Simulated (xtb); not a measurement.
xtb input (GFN2-xTB):

```bash
xtb mol.xyz --gfn 2 --sp --chrg 0 --uhf 1
```
mol.xyz:
```
9

C      0.90580911    -1.01654706    -0.02937927
C      1.34003531     0.31039352    -0.06498382
N      0.42878794     1.27791592    -0.03477424
C     -0.85800348     0.92881818     0.02823297
C     -1.25955699    -0.39848533     0.06234717
N     -0.32378422    -1.36011003     0.03094567
H      2.38323594     0.59052534    -0.11602953
H     -1.58710940     1.73020308     0.05208095
H     -2.30085625    -0.69044550     0.11344620
```

Output:

```
           -------------------------------------------------
          |                Calculation Setup                |
           -------------------------------------------------

           -------------------------------------------------
          |                 G F N 2 - x T B                 |
           -------------------------------------------------

        Reference                      10.1021/acs.jctc.8b01176
      * Hamiltonian:
        H0-scaling (s, p, d)           1.850000    2.230000    2.230000
        zeta-weighting                 0.500000
      * Dispersion:
        s8                             2.700000
        a1                             0.520000
        a2                             5.000000
        s9                             5.000000
      * Repulsion:
        kExp                           1.500000    1.000000
        rExp                           1.000000
      * Coulomb:
        alpha                          2.000000
        third order                    shell-resolved
        anisotropic                    true
        a3                             3.000000
        a5                             4.000000
        cn-shift                       1.200000
        cn-exp                         4.000000
        max-rad                        5.000000

          ...................................................
          :                      SETUP                      :
          :.................................................:
          :  # basis functions                  27          :
          :  # atomic orbitals                  27          :
          :  # shells                           15          :
          :  # electrons                        29          :
          :  max. iterations                   250          :
          :  Hamiltonian                  GFN2-xTB          :
          :  restarted?                      false          :
          :  GBSA solvation                  false          :
          :  PC potential                    false          :
          :  electronic temp.          300.0000000     K    :
          :  accuracy                    1.0000000          :
          :  -> integral cutoff          0.2500000E+02      :
          :  -> integral neglect         0.1000000E-07      :
          :  -> SCF convergence          0.1000000E-05 Eh   :
          :  -> wf. convergence          0.1000000E-03 e    :
          :  Broyden damping             0.4000000          :
          :  net charge                          0          :
          :  unpaired electrons                  1          :
          ...................................................

 iter      E             dE          RMSdq      gap      omega  full diag
   1    -15.9939000 -0.159939E+02  0.566E+00    1.72       0.0  T
   2    -16.0120076 -0.181075E-01  0.409E+00    0.56       1.0  T
   3    -16.0377376 -0.257300E-01  0.242E+00    1.47       1.0  T
   4    -16.0521033 -0.143656E-01  0.840E-01    0.88       1.0  T
   5    -16.0604016 -0.829838E-02  0.139E-01    1.05       1.0  T
   6    -16.0604210 -0.193505E-04  0.566E-02    1.06       1.0  T
   7    -16.0604328 -0.117784E-04  0.269E-02    1.05       1.2  T
   8    -16.0604337 -0.963272E-06  0.102E-02    1.06       3.3  T
   9    -16.0604345 -0.786702E-06  0.350E-03    1.06       9.5  T
  10    -16.0604346 -0.614006E-07  0.143E-03    1.06      23.4  T
  11    -16.0604346 -0.649367E-08  0.589E-04    1.06      56.6  T
  12    -16.0604346 -0.161984E-08  0.174E-04    1.06     191.6  T

   *** convergence criteria satisfied after 12 iterations ***

         #    Occupation            Energy/Eh            Energy/eV
      -------------------------------------------------------------
         1        2.0000           -0.6907624             -18.7966
       ...           ...                  ...                  ...
         9        2.0000           -0.5224931             -14.2178
        10        2.0000           -0.4888713             -13.3029
        11        2.0000           -0.4858463             -13.2205
        12        2.0000           -0.4382771             -11.9261
        13        2.0000           -0.4356680             -11.8551
        14        2.0000           -0.4008446             -10.9075
        15        1.0000           -0.3273592              -8.9079 (HOMO)
        16                         -0.2884565              -7.8493 (LUMO)
        17                         -0.2545426              -6.9265
        18                         -0.1348203              -3.6686
        19                          0.1015511               2.7633
        20                          0.1311544               3.5689
       ...                                ...                  ...
        27                          0.6203814              16.8814
      -------------------------------------------------------------
                  HL-Gap            0.0389027 Eh            1.0586 eV
             Fermi-level           -0.3360049 Eh           -9.1432 eV

 SCC (total)                   0 d,  0 h,  0 min,  0.004 sec
 SCC setup                      ...        0 min,  0.000 sec (  1.852%)
 Dispersion                     ...        0 min,  0.000 sec (  1.108%)
 classical contributions        ...        0 min,  0.000 sec (  0.313%)
 integral evaluation            ...        0 min,  0.001 sec ( 19.431%)
 iterations                     ...        0 min,  0.002 sec ( 48.636%)
 molecular gradient             ...        0 min,  0.001 sec ( 26.684%)
 printout                       ...        0 min,  0.000 sec (  1.796%)

         :::::::::::::::::::::::::::::::::::::::::::::::::::::
         ::                     SUMMARY                     ::
         :::::::::::::::::::::::::::::::::::::::::::::::::::::
         :: total energy             -15.821693328120 Eh    ::
         :: gradient norm              0.033259422421 Eh/a0 ::
         :: HOMO-LUMO gap              1.058597129661 eV    ::
         ::.................................................::
         :: SCC energy               -16.060433206543 Eh    ::
         :: -> isotropic ES            0.007988972235 Eh    ::
         :: -> anisotropic ES          0.001921032909 Eh    ::
         :: -> anisotropic XC          0.017164870310 Eh    ::
         :: -> dispersion             -0.005932135989 Eh    ::
         :: repulsion energy           0.238739878423 Eh    ::
         :: add. restraining           0.000000000000 Eh    ::
         :: total charge              -0.000000000000 e     ::
         :::::::::::::::::::::::::::::::::::::::::::::::::::::

           -------------------------------------------------
          |                Property Printout                |
           -------------------------------------------------

    * Orbital Energies and Occupations

         #    Occupation            Energy/Eh            Energy/eV
      -------------------------------------------------------------
         1        2.0000           -0.6907624             -18.7966
       ...           ...                  ...                  ...
         3        2.0000           -0.6467819             -17.5998
         4        2.0000           -0.6138642             -16.7041
         5        2.0000           -0.5999884             -16.3265
         6        2.0000           -0.5491168             -14.9422
         7        2.0000           -0.5446910             -14.8218
         8        2.0000           -0.5391415             -14.6708
         9        2.0000           -0.5224931             -14.2178
        10        2.0000           -0.4888713             -13.3029
        11        2.0000           -0.4858463             -13.2205
        12        2.0000           -0.4382771             -11.9261
        13        2.0000           -0.4356680             -11.8551
        14        2.0000           -0.4008446             -10.9075
        15        1.0000           -0.3273592              -8.9079 (HOMO)
        16                         -0.2884565              -7.8493 (LUMO)
        17                         -0.2545426              -6.9265
        18                         -0.1348203              -3.6686
        19                          0.1015511               2.7633
        20                          0.1311544               3.5689
        21                          0.1458328               3.9683
        22                          0.1968367               5.3562
        23                          0.3334988               9.0750
        24                          0.3591069               9.7718
        25                          0.4257049              11.5840
        26                          0.4992515              13.5853
        27                          0.6203814              16.8814
      -------------------------------------------------------------
                  HL-Gap            0.0389027 Eh            1.0586 eV
             Fermi-level           -0.3360049 Eh           -9.1432 eV

     #   Z          covCN         q      C6AA      α(0)
     1   6 C        1.992    -0.028    31.792     9.106
     2   6 C        2.891     0.068    26.470     8.435
     3   7 N        1.842    -0.168    25.427     7.473
     4   6 C        2.893     0.044    27.006     8.520
     5   6 C        2.911     0.049    26.903     8.505
     6   7 N        1.844    -0.131    24.608     7.352
     7   1 H        0.925     0.058     2.228     2.334
     8   1 H        0.925     0.057     2.237     2.339
     9   1 H        0.925     0.050     2.315     2.379

 Mol. C6AA /au·bohr⁶  :       1270.562556
 Mol. C8AA /au·bohr⁸  :      31094.401798
 Mol. α(0) /au        :         56.443611

Wiberg/Mayer (AO) data.
largest (>0.10) Wiberg bond orders for each atom

 ---------------------------------------------------------------------------
     #   Z sym  total        # sym  WBO       # sym  WBO       # sym  WBO
 ---------------------------------------------------------------------------
     1   6 C    3.389 --     6 N    1.722     2 C    1.337     4 C    0.131
                             3 N    0.127
     2   6 C    3.966 --     3 N    1.471     1 C    1.337     7 H    0.963
                             5 C    0.142
     3   7 N    3.182 --     2 C    1.471     4 C    1.419     1 C    0.127
                             6 N    0.123
     4   6 C    3.981 --     5 C    1.437     3 N    1.419     8 H    0.953
                             1 C    0.131
     5   6 C    3.972 --     4 C    1.437     6 N    1.364     9 H    0.963
                             2 C    0.142
     6   7 N    3.275 --     1 C    1.722     5 C    1.364     3 N    0.123
     7   1 H    0.997 --     2 C    0.963
     8   1 H    0.997 --     4 C    0.953
     9   1 H    0.997 --     5 C    0.963
 ---------------------------------------------------------------------------

Topologies differ in total number of bonds
Writing topology from bond orders to xtbtopo.mol

molecular dipole:
                 x           y           z       tot (Debye)
 q only:       -0.249       0.250       0.008
   full:       -0.477       0.389       0.017       1.563
molecular quadrupole (traceless):
                xx          xy          yy          xz          yz          zz
 q only:        3.713      -0.539      -2.604      -0.215       0.042      -1.109
  q+dip:        6.051      -0.260      -4.443      -0.348       0.045      -1.608
   full:        4.868      -0.780      -5.861      -0.168       0.117       0.992

           -------------------------------------------------
          | TOTAL ENERGY              -15.821693328120 Eh   |
          | GRADIENT NORM               0.033259422421 Eh/α |
          | HOMO-LUMO GAP               1.058597129661 eV   |
           -------------------------------------------------

------------------------------------------------------------------------
Note: The following floating-point exceptions are signalling: IEEE_UNDERFLOW_FLAG IEEE_DENORMAL
normal termination of xtb
------------------------------------------------------------------------
 total:
 SCF:
```
